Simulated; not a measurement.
# BF (triplet): one geometry, many settings, part 2 of 2

Gaussian basis; the settings change from run to run. The steps go on from the part before.

### 7 BCCD on ROHF/def2-mTZVP

File in.yaml:

```yaml
crystal:
  periodic: [false, false, false]
  atoms:
    - {symbol: B, position_ang: [0.000000, 0.000000, 0.000000]}
    - {symbol: F, position_ang: [0.000000, 0.000000, 1.402700]}
basis:
  gaussian: {orbitals: def2-mTZVP, point_charges: [{charge: 1.00, position_ang: [4.196, -0.317, -0.751]}]}
magnetization: {spin_polarized: false, initial_magnetization: 2}
correlation: {method: bccd, electrons: outside_noble_gas}
scf: {lower_state_search: off}
```

Launch:

```sh
> dft run in.yaml --threads 1 --pin off --events-out ev --progress --plain --max-ram 2393MiB
```

What it wrote:

```text
Functional definition: HF
  name "HF"
  cite "Fock, Z. Phys. 61, 126 (1930) doi:10.1007/BF01340294"
  parent pbe
  exchange = exact_x
  correlation = 0
these checks for a lower state are left out or cut short: stability, starts, cluster_reference, orbital_swaps, neighbouring_geometries, increment
323 factors; integrals over basis functions are off by at most 8.4e-4 eV
mean field evaluation 1: about -3373.3627 eV, gradient 2.2e1 eV
mean field evaluation 2: about -3373.3650 eV, gradient 2.2e1 eV
mean field evaluation 4: about -3375.6827 eV, gradient 3.1e0 eV
mean field evaluation 8: about -3375.7435 eV, gradient 4.6e-4 eV
mean field -3375.74353256 eV, -124.0562866604 hartree, gradient 7.9e-6 eV, S^2 2.000000; 0 other end points of the search recorded, 0 dependent functions left out
2 core orbitals not correlated: weight in the atoms' cores, before any rotation towards them, 1.000 or more for the frozen orbitals, at most 0.000 for the correlated occupied ones
reference -3375.74353256 eV, -124.0562866604 hartree; 6, 4 occupied and 30, 32 virtual orbitals, 323 factors
second order -6.34690491 eV of doubles, -0.01887339 eV of singles
cycle   1  -6.19117922 eV  change    1.7e-1 eV  update   7.8e-2
cycle   2  -6.37715984 eV  change   -1.9e-1 eV  update   2.8e-2
cycle   3  -6.42607416 eV  change   -4.9e-2 eV  update   1.7e-2
cycle   4  -6.41363850 eV  change    1.2e-2 eV  update   5.3e-3
cycle   5  -6.41084352 eV  change    2.8e-3 eV  update   1.8e-3
cycle   6  -6.41068847 eV  change    1.6e-4 eV  update   5.3e-4
cycle   7  -6.41057725 eV  change    1.1e-4 eV  update   2.3e-4
cycle   8  -6.41058762 eV  change   -1.0e-5 eV  update   9.2e-5
cycle   9  -6.41061715 eV  change   -3.0e-5 eV  update   4.4e-5
cycle  10  -6.41062910 eV  change   -1.2e-5 eV  update   1.8e-5
cycle  11  -6.41062912 eV  change   -1.9e-8 eV  update   8.9e-6
Total energy: -3382.15416168 eV, -124.2918729351 hartree
Checks for a lower state left out: stability, starts, cluster_reference, orbital_swaps, neighbouring_geometries, increment
```

Run time: 0.54 s. Hardware: 1 thread of Arm Neoverse V2, shared host.

From the report: correlation -6.4106 eV; largest double amplitude 0.03.

### 8 BCCD on ROHF/aug-cc-pVDZ

File in.yaml:

```yaml
crystal:
  periodic: [false, false, false]
  atoms:
    - {symbol: B, position_ang: [0.000000, 0.000000, 0.000000]}
    - {symbol: F, position_ang: [0.000000, 0.000000, 1.402700]}
basis:
  gaussian: {orbitals: aug-cc-pVDZ}
magnetization: {spin_polarized: false, initial_magnetization: 2}
correlation: {method: bccd, electrons: valence}
accuracy: high
```

Same command.

What it wrote:

```text
Functional definition: HF
  name "HF"
  cite "Fock, Z. Phys. 61, 126 (1930) doi:10.1007/BF01340294"
  parent pbe
  exchange = exact_x
  correlation = 0
814 factors; integrals over basis functions are off by at most 3.1e-9 eV
mean field evaluation 1: about -3371.8747 eV, gradient 2.2e1 eV
mean field evaluation 2: about -3371.8760 eV, gradient 2.2e1 eV
mean field evaluation 4: about -3374.6799 eV, gradient 3.2e0 eV
mean field evaluation 8: about -3374.7470 eV, gradient 1.3e-3 eV
mean field evaluation 16: about -3374.6736 eV, gradient 3.2e0 eV
mean field evaluation 32: about -3374.5354 eV, gradient 3.7e0 eV
mean field evaluation 64: about -3374.7330 eV, gradient 2.0e0 eV
mean field -3374.74702439 eV, -124.0196656605 hartree, gradient 2.4e-8 eV, S^2 2.000000; 3 other end points of the search recorded, 0 dependent functions left out
mean field evaluation 96: about -3374.7747 eV, gradient 2.1e-3 eV
2 core orbitals not correlated: weight in the atoms' cores, before any rotation towards them, 1.000 or more for the frozen orbitals, at most 0.000 for the correlated occupied ones
reference -3374.74702439 eV, -124.0196656605 hartree; 6, 4 occupied and 38, 40 virtual orbitals, 814 factors
second order -6.57963700 eV of doubles, -0.01811321 eV of singles
cycle   1  -6.50234154 eV  change    9.6e-2 eV  update   7.7e-2
cycle   2  -6.68139198 eV  change   -1.8e-1 eV  update   2.9e-2
cycle   3  -6.73410408 eV  change   -5.3e-2 eV  update   1.7e-2
cycle   4  -6.72314695 eV  change    1.1e-2 eV  update   4.9e-3
cycle   5  -6.71918492 eV  change    4.0e-3 eV  update   1.8e-3
cycle   6  -6.71984785 eV  change   -6.6e-4 eV  update   4.7e-4
cycle   7  -6.71987962 eV  change   -3.2e-5 eV  update   1.9e-4
cycle   8  -6.71982959 eV  change    5.0e-5 eV  update   6.8e-5
cycle   9  -6.71983736 eV  change   -7.8e-6 eV  update   2.6e-5
cycle  10  -6.71984234 eV  change   -5.0e-6 eV  update   9.5e-6
cycle  11  -6.71984192 eV  change    4.2e-7 eV  update   3.5e-6
cycle  12  -6.71984468 eV  change   -2.8e-6 eV  update   1.5e-6
cycle  13  -6.71984435 eV  change    3.3e-7 eV  update   4.8e-7
cycle  14  -6.71984441 eV  change   -5.4e-8 eV  update   1.8e-7
cycle  15  -6.71984437 eV  change    4.1e-8 eV  update   7.2e-8
cycle  16  -6.71984438 eV  change   -8.5e-9 eV  update   2.9e-8
cycle  17  -6.71984412 eV  change    2.5e-7 eV  update   5.2e-8
cycle  18  -6.71984414 eV  change   -2.2e-8 eV  update   1.5e-8
cycle  19  -6.71984413 eV  change    8.6e-9 eV  update   6.9e-9
cycle  20  -6.71984413 eV  change    3.2e-9 eV  update   2.9e-9
cycle  21  -6.71984413 eV  change   4.3e-11 eV  update   1.3e-9
cycle  22  -6.71984413 eV  change   2.8e-11 eV  update  5.6e-10
Total energy: -3381.46686852 eV, -124.2666153775 hartree
```

Run time: 2.6 s. Hardware: 1 thread of Arm Neoverse V2, shared host.

From the report: correlation -6.7198 eV; largest double amplitude 0.02.

### 9 CISD/6-31++G**

File in.yaml:

```yaml
crystal:
  periodic: [false, false, false]
  atoms:
    - {symbol: B, position_ang: [0.000000, 0.000000, 0.000000]}
    - {symbol: F, position_ang: [0.000000, 0.000000, 1.402700]}
basis:
  gaussian: {orbitals: "6-31++G**", point_charges: [{charge: 1.00, position_ang: [3.713, 0.210, -0.064]}]}
magnetization: {spin_polarized: false, initial_magnetization: 2}
correlation: {active_space: {ras: {orbitals: [4, 2, 30], electrons: 10, max_holes: 2, max_particles: 2}, fixed_orbitals: true}}
scf: {lower_state_search: off}
```

Same command.

What it wrote:

```text
Functional definition: HF
  name "HF"
  cite "Fock, Z. Phys. 61, 126 (1930) doi:10.1007/BF01340294"
  parent pbe
  exchange = exact_x
  correlation = 0
these checks for a lower state are left out or cut short: stability, starts, cluster_reference, orbital_swaps, neighbouring_geometries, increment
315 factors; integrals over basis functions are off by at most 1.2e-3 eV
mean field evaluation 1: about -3371.1978 eV, gradient 2.2e1 eV
mean field evaluation 2: about -3371.2016 eV, gradient 2.2e1 eV
mean field evaluation 4: about -3374.4736 eV, gradient 4.0e0 eV
mean field evaluation 8: about -3374.6400 eV, gradient 5.0e-1 eV
mean field evaluation 16: about -3374.6462 eV, gradient 1.3e-6 eV
mean field -3374.64623130 eV, -124.0159615830 hartree, gradient 1.3e-6 eV, S^2 2.000000; 0 other end points of the search recorded, 0 dependent functions left out
reference -3374.64623130 eV, -124.0159615830 hartree; 8, 6 occupied and 30, 32 virtual orbitals, 315 factors
state -3380.37738681 eV, -124.2265776633 hartree
Total energy: -3380.37738681 eV, -124.2265776633 hartree
Checks for a lower state left out: stability, starts, cluster_reference, orbital_swaps, neighbouring_geometries, increment
```

Wall time 1.1 s (1 thread of Arm Neoverse V2, shared host).

From the report: 129,456 determinants.

### 10 HF/6-31G*

File in.yaml:

```yaml
crystal:
  periodic: [false, false, false]
  atoms:
    - {symbol: B, position_ang: [0.000000, 0.000000, 0.000000]}
    - {symbol: F, position_ang: [0.000000, 0.000000, 1.402700]}
basis:
  gaussian: {orbitals: "6-31G*", fitting: {mean_field: def2-universal-jkfit}, point_charges: [{charge: 0.50, position_ang: [4.152, 0.147, 0.542]}]}
magnetization: {spin_polarized: true, initial_magnetization: 2}
hamiltonian: {xc: hf}
accuracy: high
output: {orbitals: {seedname: orbitals}}
```

Launched as before.

What it wrote:

```text
Functional definition: HF
  name "HF"
  cite "Fock, Z. Phys. 61, 126 (1930) doi:10.1007/BF01340294"
  parent pbe
  exchange = exact_x
  correlation = 0
152 factors; integrals over basis functions are off by at most 7.6e-2 eV
mean field evaluation 1: about -3372.4525 eV, gradient 1.4e1 eV
mean field evaluation 2: about -3373.8173 eV, gradient 7.4e0 eV
mean field evaluation 4: about -3374.2667 eV, gradient 1.4e0 eV
mean field evaluation 8: about -3374.3083 eV, gradient 7.1e-6 eV
mean field evaluation 16: about -3374.2724 eV, gradient 8.0e-2 eV
mean field evaluation 32: about -3374.1931 eV, gradient 2.4e0 eV
mean field -3374.30828010 eV, -124.0035421052 hartree, gradient 1.9e-8 eV, S^2 2.002857; 2 other end points of the search recorded, 0 dependent functions left out
reference -3374.30828010 eV, -124.0035421052 hartree; 8, 6 occupied and 22, 24 virtual orbitals, 152 factors
Total energy: -3374.30828010 eV, -124.0035421052 hartree
```

Run time: 0.12 s. Hardware: 1 thread of Arm Neoverse V2, shared host.

From the report: ⟨S²⟩ of the determinant 2.003 (pure triplet: 2.00).

### 11 The runs in one table

Where basis and cores are those of an earlier UCCSDT(Q)/aug-cc-pVDZ run (-3381.7051 eV), and the state is the same kind, the miss against it is given.

| level | correlated | functions | energy (eV) | from UCCSDT(Q) (meV) | time |
| --- | --- | --- | --- | --- | --- |
| HF/6-31++G** |  | 38 | -3374.5228 |  | 0.09 s |
| MRCISD+Q(6,4)/6-31G | all | 18 | -3377.6025 |  | 0.51 s |
| MP2 on ROHF/STO-3G | all | 10 | -3327.8875 |  | 0.06 s |
| CCSDT on UHF/STO-3G | outside noble gas | 10 | -3328.3614 |  | 0.48 s |
| CCSD(T) on UHF/x2c-TZVPPall | outside noble gas | 62 | -3386.7813 |  | 1.7 s |
| BCCD on ROHF/def2-mTZVP (beside a point charge) | outside noble gas | 38 | -3382.1542 |  | 0.54 s |
| BCCD on ROHF/aug-cc-pVDZ | valence | 46 | -3381.4669 | 238.2 | 2.6 s |
| CISD/6-31++G** (beside a point charge) | outside noble gas | 38 | -3380.3774 |  | 1.1 s |
| HF/6-31G* (beside a point charge) |  | 30 | -3374.3083 |  | 0.12 s |

### 12 What came out

This closing draws on all 2 parts.

| quantity | value |
| --- | --- |
| runs | 9 |
| quickest | MP2 on ROHF/STO-3G, 0.06 s |
| slowest | BCCD on ROHF/aug-cc-pVDZ, 2.6 s |

What this shows: Total energies in different bases, with other cores or another treatment of relativity can't be set against each other. BCCD on ROHF/aug-cc-pVDZ took 44 times as long as MP2 on ROHF/STO-3G; the jobs differ in more than the method.
